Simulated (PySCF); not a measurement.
**TDDFT beside published excitation energies**

Published values to compare with (the computed states carry no symmetry labels, so the two lists aren't matched line by line):

| state | E (eV) | f | kind of transition | source |
| --- | --- | --- | --- | --- |
| 3A2(n→π*) | 2.14 |  | 0-0 transition | [1] |
| 1A2(n→π*) | 2.33 |  | 0-0 transition | [1] |
| 3A2(n→π*) | 2.33 |  | vertical absorption | [2] |
| 1A2(n→π*) | 2.53 |  | vertical absorption | [2] |
| 3A1(π→π*) | 3.45 |  | vertical absorption | [2] |
| 1B2(n→4s) | 5.49 |  | 0-0 transition | [1] |
| 1B2(n→3s) | 5.56 | 0.052 | vertical absorption | [2] |
| 1A1(π→π*) | 5.64 |  | 0-0 transition | [1] |
| 1A1(π→π*) | 5.88 | 0.242 | vertical absorption | [2] |
| 1B2(n→4p) | 6.40 |  | 0-0 transition | [1] |
| 1B2(n→3p) | 6.51 | 0.028 | vertical absorption | [2] |
| 1A1(n→4p) | 6.52 |  | 0-0 transition | [1] |
| 1A1(n→3p) | 6.61 | 0.023 | vertical absorption | [2] |

[1] measured, gas; Loos, Lipparini, Boggio-Pasqua, Scemama, Jacquemin (2019), arXiv:1912.04173, literature columns
[2] computed, theoretical best estimate (aug-cc-pVTZ, frozen core, CC3 geometry), gas; Veril, Scemama, Caffarel, Lipparini, Boggio-Pasqua, Jacquemin, Loos, WIREs Comput. Mol. Sci. 2021, 11, e1517 (QUESTDB)

Compound: thioacetone, C₃H₆S.
SMILES: `CC(C)=S`

Level of theory: TDDFT CAM-B3LYP/def2-SVPD, vertical, gas phase, core orbitals frozen in the response in PySCF 2.14.0, density-fitted response routines. Isolated species at its GFN2-xTB geometry, gas phase.

Computed singlets: 2.58 eV (f 0.000); 5.83 eV (f 0.282); 5.96 eV (f 0.069); 6.49 eV (f 0.000); 6.62 eV (f 0.013); 7.21 eV (f 0.000); 7.31 eV (f 0.000); 7.32 eV (f 0.002). Computed triplets (Tamm–Dancoff): 2.12, 3.24, 5.73 eV.

Task: How does the lowest computed singlet compare with the best estimate listed for the lowest singlet (vertical absorption)?

Result: 2.58 eV against 2.53 eV for 1A2(n→π*) [2]: a difference of +0.05 eV. Geometry and basis of the two calculations needn't be the same.

Task: How does the lowest computed triplet compare with the best estimate listed for the lowest triplet (vertical absorption)?

Result: 2.12 eV against 2.33 eV for 3A2(n→π*) [2]: a difference of -0.21 eV. Geometry and basis of the two calculations needn't be the same.

Adiabatic (Te) and 0-0 energies refer to the relaxed excited state and aren't the vertical quantity computed here.

The TDDFT CAM-B3LYP/def2-SVPD run behind this (10 atoms in its input) took 10 s on one thread (processor not recorded).
